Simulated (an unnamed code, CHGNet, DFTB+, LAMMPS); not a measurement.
# Ladder of methods for the elastic constant C12 of fcc Rh

Reference value: 194 GPa (measured, temperature not stated, no zero-point or thermal correction; as tabulated in Mehl and Papaconstantopoulos (1996), arXiv:mtrl-th/9602003).

```csv
level (code),value (GPa),cell (Å³/atom),difference (%)
Lennard-Jones kanhaiya2021 (LAMMPS),219,13.61,+12.9
GFN1-xTB (DFTB+),137,14.34,-29
CHGNet 0.3.0 (CHGNet),200,14.23,+3.1
LDA (unnamed code),225,13.22,+16.0
PBE (unnamed code),179,14.04,-7.7
PBEsol (unnamed code),208,13.50,+7.2
r²SCAN (unnamed code),199,13.72,+2.6
```

Leaving aside Lennard-Jones kanhaiya2021, which can be fitted to such values or carry a doubt: The reference's temperature isn't stated, so close values are not ranked against it. Off by more than 25 % (a bound picked here): GFN1-xTB (-29 %).

The measured value isn't corrected to a static lattice, so vibrations enter the comparison.  GFN1-xTB: the method was fitted mainly to molecules. Each level is taken at its own relaxed cell. Cutoffs differ between the levels. The unnamed code's density-functional and Hartree–Fock values are scalar-relativistic unless marked +SOC, with PAW data made under PBE.

Empirical potentials (Lennard-Jones kanhaiya2021) are fitted to chosen data, which need not cover the solid at hand: agreement can be built in, and what lay outside the fit can be far off. Machine-learned potentials (CHGNet 0.3.0) are trained on DFT data, which may include these solids.

Differences are worked out from the printed values.

The unnamed code is a quantum-chemistry and plane-wave program.
